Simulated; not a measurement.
# SF+ (triplet): SPW92, PBE, r2SCAN over a scan of the distance F1–S2, 6-31G, part 2 of 3

Gaussian basis; 6-31G, all electrons in the functionals. The steps go on from the part before.

## Step 14: PBE, 1.362 Å

Input file in.yaml:

```yaml
crystal:
  periodic: [false, false, false]
  atoms:
    - {symbol: F, position_ang: [0.000000, 0.000000, 0.000000]}
    - {symbol: S, position_ang: [0.000000, 0.000000, 1.362000]}
basis:
  gaussian: {orbitals: 6-31G}
total_charge: 1
magnetization: {spin_polarized: true, initial_magnetization: 2}
hamiltonian: {xc: {name: PBE}}
output: {orbitals: {seedname: orbitals}}
```

Started as:

```
$ dft run in.yaml --threads 1 --pin off --events-out ev --progress --plain --max-ram 2393MiB
```

The log of the run, cut to the lines that bear on the results:

```text
Functional definition: PBE
  name "PBE"
  cite "Perdew, Burke & Ernzerhof, Phys. Rev. Lett. 77, 3865 (1996) doi:10.1103/PhysRevLett.77.3865"
  parent pbe
[...]
218 factors; integrals over basis functions are off by at most 1.8e-4 eV
[...]
mean field -13528.03933223 eV, -497.1462758250 hartree, gradient 1.5e-5 eV, S^2 2.001397; 0 other end points of the search recorded, 0 dependent functions left out
reference -13528.03935252 eV, -497.1462765707 hartree; 13, 11 occupied and 9, 11 virtual orbitals, 218 factors
Total energy: -13528.03935252 eV, -497.1462765707 hartree
```

It took 0.45 s on 1 thread of Arm Neoverse V1, shared host.

From the report: ⟨S²⟩ of the determinant 2.001 (pure triplet: 2.00).

## Step 15: PBE, 1.504 Å

in.yaml: that of step 14 with these lines changed.

```diff
@@ -4,3 +4,3 @@
     - {symbol: F, position_ang: [0.000000, 0.000000, 0.000000]}
-    - {symbol: S, position_ang: [0.000000, 0.000000, 1.362000]}
+    - {symbol: S, position_ang: [0.000000, 0.000000, 1.504000]}
 basis:
```

Launched as before.

The log of the run, cut to the lines that bear on the results:

```text
Functional definition: PBE
  name "PBE"
  cite "Perdew, Burke & Ernzerhof, Phys. Rev. Lett. 77, 3865 (1996) doi:10.1103/PhysRevLett.77.3865"
  parent pbe
[...]
220 factors; integrals over basis functions are off by at most 1.9e-4 eV
[...]
mean field -13530.23911237 eV, -497.2271162541 hartree, gradient 1.2e-5 eV, S^2 2.001498; 0 other end points of the search recorded, 0 dependent functions left out
reference -13530.23913261 eV, -497.2271169981 hartree; 13, 11 occupied and 9, 11 virtual orbitals, 220 factors
Total energy: -13530.23913261 eV, -497.2271169981 hartree
```

Wall time 0.48 s (1 thread of Arm Neoverse V1, shared host).

From the report: ⟨S²⟩ of the determinant 2.001 (pure triplet: 2.00).

## Step 16: PBE, 1.652 Å

in.yaml: that of step 15 with these lines changed.

```diff
@@ -4,3 +4,3 @@
     - {symbol: F, position_ang: [0.000000, 0.000000, 0.000000]}
-    - {symbol: S, position_ang: [0.000000, 0.000000, 1.504000]}
+    - {symbol: S, position_ang: [0.000000, 0.000000, 1.652000]}
 basis:
```

Same command.

The log of the run, cut to the lines that bear on the results:

```text
Functional definition: PBE
  name "PBE"
  cite "Perdew, Burke & Ernzerhof, Phys. Rev. Lett. 77, 3865 (1996) doi:10.1103/PhysRevLett.77.3865"
  parent pbe
[...]
218 factors; integrals over basis functions are off by at most 2.1e-4 eV
[...]
mean field -13530.91806914 eV, -497.2520674551 hartree, gradient 4.5e-5 eV, S^2 2.001871; 0 other end points of the search recorded, 0 dependent functions left out
reference -13530.91808864 eV, -497.2520681718 hartree; 13, 11 occupied and 9, 11 virtual orbitals, 218 factors
Total energy: -13530.91808864 eV, -497.2520681718 hartree
```

It took 0.48 s on 1 thread of Arm Neoverse V1, shared host.

From the report: ⟨S²⟩ of the determinant 2.002 (pure triplet: 2.00).

From 1.504 Å: -65.5 kJ/mol.

## Step 17: PBE, 1.850 Å

in.yaml: that of step 16 with these lines changed.

```diff
@@ -4,3 +4,3 @@
     - {symbol: F, position_ang: [0.000000, 0.000000, 0.000000]}
-    - {symbol: S, position_ang: [0.000000, 0.000000, 1.652000]}
+    - {symbol: S, position_ang: [0.000000, 0.000000, 1.850000]}
 basis:
```

Same command.

The log of the run, cut to the lines that bear on the results:

```text
Functional definition: PBE
  name "PBE"
  cite "Perdew, Burke & Ernzerhof, Phys. Rev. Lett. 77, 3865 (1996) doi:10.1103/PhysRevLett.77.3865"
  parent pbe
[...]
220 factors; integrals over basis functions are off by at most 2.2e-4 eV
[...]
mean field -13530.63082960 eV, -497.2415115967 hartree, gradient 2.2e-5 eV, S^2 2.004233; 0 other end points of the search recorded, 0 dependent functions left out
reference -13530.63084806 eV, -497.2415122752 hartree; 13, 11 occupied and 9, 11 virtual orbitals, 220 factors
Total energy: -13530.63084806 eV, -497.2415122752 hartree
```

It took 0.45 s on 1 thread of Arm Neoverse V1, shared host.

From the report: ⟨S²⟩ of the determinant 2.004 (pure triplet: 2.00).

From 1.504 Å: -37.8 kJ/mol.

## Step 18: PBE, 2.081 Å

in.yaml: that of step 17 with these lines changed.

```diff
@@ -4,3 +4,3 @@
     - {symbol: F, position_ang: [0.000000, 0.000000, 0.000000]}
-    - {symbol: S, position_ang: [0.000000, 0.000000, 1.850000]}
+    - {symbol: S, position_ang: [0.000000, 0.000000, 2.081000]}
 basis:
```

Launched as before.

The log of the run, cut to the lines that bear on the results:

```text
Functional definition: PBE
  name "PBE"
  cite "Perdew, Burke & Ernzerhof, Phys. Rev. Lett. 77, 3865 (1996) doi:10.1103/PhysRevLett.77.3865"
  parent pbe
[...]
220 factors; integrals over basis functions are off by at most 2.0e-4 eV
[...]
mean field -13529.70363898 eV, -497.2074379701 hartree, gradient 2.1e-5 eV, S^2 2.023642; 4 other end points of the search recorded, 0 dependent functions left out
reference -13529.70365737 eV, -497.2074386457 hartree; 13, 11 occupied and 9, 11 virtual orbitals, 220 factors
Total energy: -13529.70365737 eV, -497.2074386457 hartree
```

It took 0.96 s on 1 thread of Arm Neoverse V1, shared host.

From the report: ⟨S²⟩ of the determinant 2.024 (pure triplet: 2.00).

From 1.504 Å: +51.7 kJ/mol.

## Step 19: PBE, 2.356 Å

in.yaml: that of step 18 with these lines changed.

```diff
@@ -4,3 +4,3 @@
     - {symbol: F, position_ang: [0.000000, 0.000000, 0.000000]}
-    - {symbol: S, position_ang: [0.000000, 0.000000, 2.081000]}
+    - {symbol: S, position_ang: [0.000000, 0.000000, 2.356000]}
 basis:
```

The command is unchanged.

The log of the run, cut to the lines that bear on the results:

```text
Functional definition: PBE
  name "PBE"
  cite "Perdew, Burke & Ernzerhof, Phys. Rev. Lett. 77, 3865 (1996) doi:10.1103/PhysRevLett.77.3865"
  parent pbe
[...]
220 factors; integrals over basis functions are off by at most 2.1e-4 eV
[...]
mean field -13528.66144766 eV, -497.1691381455 hartree, gradient 7.6e-6 eV, S^2 2.332161; 11 other end points of the search recorded, 0 dependent functions left out
reference -13528.66146759 eV, -497.1691388777 hartree; 13, 11 occupied and 9, 11 virtual orbitals, 220 factors
Total energy: -13528.66146759 eV, -497.1691388777 hartree
```

It took 2.6 s on 1 thread of Arm Neoverse V1, shared host.

From the report: ⟨S²⟩ of the determinant 2.332 (pure triplet: 2.00).

From 1.504 Å: +152.2 kJ/mol.

## Step 20: PBE, 2.723 Å

in.yaml: that of step 19 with these lines changed.

```diff
@@ -4,3 +4,3 @@
     - {symbol: F, position_ang: [0.000000, 0.000000, 0.000000]}
-    - {symbol: S, position_ang: [0.000000, 0.000000, 2.356000]}
+    - {symbol: S, position_ang: [0.000000, 0.000000, 2.723000]}
 basis:
```

Same command.

The log of the run, cut to the lines that bear on the results:

```text
Functional definition: PBE
  name "PBE"
  cite "Perdew, Burke & Ernzerhof, Phys. Rev. Lett. 77, 3865 (1996) doi:10.1103/PhysRevLett.77.3865"
  parent pbe
[...]
218 factors; integrals over basis functions are off by at most 2.1e-4 eV
[...]
mean field -13528.17593672 eV, -497.1512959473 hartree, gradient 3.6e-6 eV, S^2 2.970915; 16 other end points of the search recorded, 0 dependent functions left out
reference -13528.17595742 eV, -497.1512967080 hartree; 13, 11 occupied and 9, 11 virtual orbitals, 218 factors
Total energy: -13528.17595742 eV, -497.1512967080 hartree
```

Wall time 4.2 s (1 thread of Arm Neoverse V1, shared host).

From the report: ⟨S²⟩ of the determinant 2.971 (pure triplet: 2.00). The determinant of PBE (⟨S²⟩ 2.97) is far from a pure spin state, so its energy mixes those of several spin states; that is harmless only where they are near-degenerate.

From 1.504 Å: +199.1 kJ/mol.

## Step 21: PBE, 3.367 Å

in.yaml: that of step 20 with these lines changed.

```diff
@@ -4,3 +4,3 @@
     - {symbol: F, position_ang: [0.000000, 0.000000, 0.000000]}
-    - {symbol: S, position_ang: [0.000000, 0.000000, 2.723000]}
+    - {symbol: S, position_ang: [0.000000, 0.000000, 3.367000]}
 basis:
```

Launched as before.

The log of the run, cut to the lines that bear on the results:

```text
Functional definition: PBE
  name "PBE"
  cite "Perdew, Burke & Ernzerhof, Phys. Rev. Lett. 77, 3865 (1996) doi:10.1103/PhysRevLett.77.3865"
  parent pbe
[...]
216 factors; integrals over basis functions are off by at most 2.2e-4 eV
[...]
mean field -13528.03690354 eV, -497.1461865722 hartree, gradient 6.6e-6 eV, S^2 3.000022; 10 other end points of the search recorded, 0 dependent functions left out
reference -13528.03692431 eV, -497.1461873355 hartree; 13, 11 occupied and 9, 11 virtual orbitals, 216 factors
Total energy: -13528.03692431 eV, -497.1461873355 hartree
```

Run time: 2.4 s. Hardware: 1 thread of Arm Neoverse V1, shared host.

From the report: ⟨S²⟩ of the determinant 3.000 (pure triplet: 2.00). The determinant of PBE (⟨S²⟩ 3.00) is far from a pure spin state, so its energy mixes those of several spin states; that is harmless only where they are near-degenerate.

From 1.504 Å: +212.5 kJ/mol.

## Step 22: PBE, 4.024 Å

in.yaml: that of step 21 with these lines changed.

```diff
@@ -4,3 +4,3 @@
     - {symbol: F, position_ang: [0.000000, 0.000000, 0.000000]}
-    - {symbol: S, position_ang: [0.000000, 0.000000, 3.367000]}
+    - {symbol: S, position_ang: [0.000000, 0.000000, 4.024000]}
 basis:
```

The command is unchanged.

The log of the run, cut to the lines that bear on the results:

```text
Functional definition: PBE
  name "PBE"
  cite "Perdew, Burke & Ernzerhof, Phys. Rev. Lett. 77, 3865 (1996) doi:10.1103/PhysRevLett.77.3865"
  parent pbe
[...]
215 factors; integrals over basis functions are off by at most 3.1e-4 eV
[...]
mean field -13527.93676828 eV, -497.1425066693 hartree, gradient 6.1e-6 eV, S^2 3.000490; 11 other end points of the search recorded, 0 dependent functions left out
reference -13527.93678989 eV, -497.1425074637 hartree; 13, 11 occupied and 9, 11 virtual orbitals, 215 factors
Total energy: -13527.93678989 eV, -497.1425074637 hartree
```

Wall time 6 s (1 thread of Arm Neoverse V1, shared host).

From the report: ⟨S²⟩ of the determinant 3.000 (pure triplet: 2.00). The determinant of PBE (⟨S²⟩ 3.00) is far from a pure spin state, so its energy mixes those of several spin states; that is harmless only where they are near-degenerate.

From 1.504 Å: +222.1 kJ/mol.

## Step 23: PBE, 5.068 Å

in.yaml: that of step 22 with these lines changed.

```diff
@@ -4,3 +4,3 @@
     - {symbol: F, position_ang: [0.000000, 0.000000, 0.000000]}
-    - {symbol: S, position_ang: [0.000000, 0.000000, 4.024000]}
+    - {symbol: S, position_ang: [0.000000, 0.000000, 5.068000]}
 basis:
```

Launched as before.

The log of the run, cut to the lines that bear on the results:

```text
Functional definition: PBE
  name "PBE"
  cite "Perdew, Burke & Ernzerhof, Phys. Rev. Lett. 77, 3865 (1996) doi:10.1103/PhysRevLett.77.3865"
  parent pbe
[...]
215 factors; integrals over basis functions are off by at most 2.1e-4 eV
[...]
mean field -13527.92883793 eV, -497.1422152345 hartree, gradient 1.9e-6 eV, S^2 3.000573; 17 other end points of the search recorded, 0 dependent functions left out
reference -13527.92886189 eV, -497.1422161149 hartree; 13, 11 occupied and 9, 11 virtual orbitals, 215 factors
Total energy: -13527.92886189 eV, -497.1422161149 hartree
```

Wall time 10 s (1 thread of Arm Neoverse V1, shared host).

From the report: ⟨S²⟩ of the determinant 3.001 (pure triplet: 2.00). The determinant of PBE (⟨S²⟩ 3.00) is far from a pure spin state, so its energy mixes those of several spin states; that is harmless only where they are near-degenerate.

From 1.504 Å: +222.9 kJ/mol.

## Step 24: r2SCAN, 1.225 Å

Input file in.yaml:

```yaml
crystal:
  periodic: [false, false, false]
  atoms:
    - {symbol: F, position_ang: [0.000000, 0.000000, 0.000000]}
    - {symbol: S, position_ang: [0.000000, 0.000000, 1.225000]}
basis:
  gaussian: {orbitals: 6-31G}
total_charge: 1
magnetization: {spin_polarized: true, initial_magnetization: 2}
hamiltonian: {xc: {name: r2SCAN}}
output: {forces: true}
```

The command is unchanged.

The log of the run, cut to the lines that bear on the results:

```text
Functional definition: r2SCAN
  name "r2SCAN"
  cite "Furness, Kaplan, Ning, Perdew & Sun, J. Phys. Chem. Lett. 11, 8208 (2020) doi:10.1021/acs.jpclett.0c02405"
  cite "Furness, Kaplan, Ning, Perdew & Sun, J. Phys. Chem. Lett. 11, 9248 (2020) doi:10.1021/acs.jpclett.0c03077"
  parent r2scan
[...]
218 factors; integrals over basis functions are off by at most 1.7e-4 eV
[...]
mean field -13528.52134732 eV, -497.1639895529 hartree, gradient 2.9e-5 eV, S^2 2.003222; 0 other end points of the search recorded, 0 dependent functions left out
[...]
reference -13528.52135372 eV, -497.1639897882 hartree; 13, 11 occupied and 9, 11 virtual orbitals, 218 factors
Total energy: -13528.52135372 eV, -497.1639897882 hartree
Atom 0 at     0.000000     0.000000     0.000000 Å, force    -0.000000    -0.000000   -49.959396 eV/Å
Atom 1 at     0.000000     0.000000     1.225000 Å, force     0.000000    -0.000000    49.959396 eV/Å
Dipole moment:    -0.000000    -0.000000     0.256667 e Å
```

Run time: 1.3 s. Hardware: 1 thread of Arm Neoverse V1, shared host.

From the report: ⟨S²⟩ of the determinant 2.003 (pure triplet: 2.00).

## Step 25: r2SCAN, 1.362 Å

Input file in.yaml:

```yaml
crystal:
  periodic: [false, false, false]
  atoms:
    - {symbol: F, position_ang: [0.000000, 0.000000, 0.000000]}
    - {symbol: S, position_ang: [0.000000, 0.000000, 1.362000]}
basis:
  gaussian: {orbitals: 6-31G}
total_charge: 1
magnetization: {spin_polarized: true, initial_magnetization: 2}
hamiltonian: {xc: {name: r2SCAN}}
```

The command is unchanged.

The log of the run, cut to the lines that bear on the results:

```text
Functional definition: r2SCAN
  name "r2SCAN"
  cite "Furness, Kaplan, Ning, Perdew & Sun, J. Phys. Chem. Lett. 11, 8208 (2020) doi:10.1021/acs.jpclett.0c02405"
  cite "Furness, Kaplan, Ning, Perdew & Sun, J. Phys. Chem. Lett. 11, 9248 (2020) doi:10.1021/acs.jpclett.0c03077"
  parent r2scan
[...]
218 factors; integrals over basis functions are off by at most 1.8e-4 eV
[...]
mean field -13533.31907218 eV, -497.3403026895 hartree, gradient 2.2e-5 eV, S^2 2.003411; 0 other end points of the search recorded, 0 dependent functions left out
reference -13533.31907836 eV, -497.3403029167 hartree; 13, 11 occupied and 9, 11 virtual orbitals, 218 factors
Total energy: -13533.31907836 eV, -497.3403029167 hartree
```

Run time: 1.2 s. Hardware: 1 thread of Arm Neoverse V1, shared host.

From the report: ⟨S²⟩ of the determinant 2.003 (pure triplet: 2.00).

## Step 26: r2SCAN, 1.504 Å

in.yaml: that of step 25 with these lines changed.

```diff
@@ -4,3 +4,3 @@
     - {symbol: F, position_ang: [0.000000, 0.000000, 0.000000]}
-    - {symbol: S, position_ang: [0.000000, 0.000000, 1.362000]}
+    - {symbol: S, position_ang: [0.000000, 0.000000, 1.504000]}
 basis:
```

Same command.

The log of the run, cut to the lines that bear on the results:

```text
Functional definition: r2SCAN
  name "r2SCAN"
  cite "Furness, Kaplan, Ning, Perdew & Sun, J. Phys. Chem. Lett. 11, 8208 (2020) doi:10.1021/acs.jpclett.0c02405"
  cite "Furness, Kaplan, Ning, Perdew & Sun, J. Phys. Chem. Lett. 11, 9248 (2020) doi:10.1021/acs.jpclett.0c03077"
  parent r2scan
[...]
220 factors; integrals over basis functions are off by at most 1.9e-4 eV
[...]
mean field -13535.43161633 eV, -497.4179372551 hartree, gradient 5.1e-5 eV, S^2 2.003384; 0 other end points of the search recorded, 0 dependent functions left out
reference -13535.43162239 eV, -497.4179374779 hartree; 13, 11 occupied and 9, 11 virtual orbitals, 220 factors
Total energy: -13535.43162239 eV, -497.4179374779 hartree
```

It took 1.2 s on 1 thread of Arm Neoverse V1, shared host.

From the report: ⟨S²⟩ of the determinant 2.003 (pure triplet: 2.00).

(Continued in part 3 of 3.)
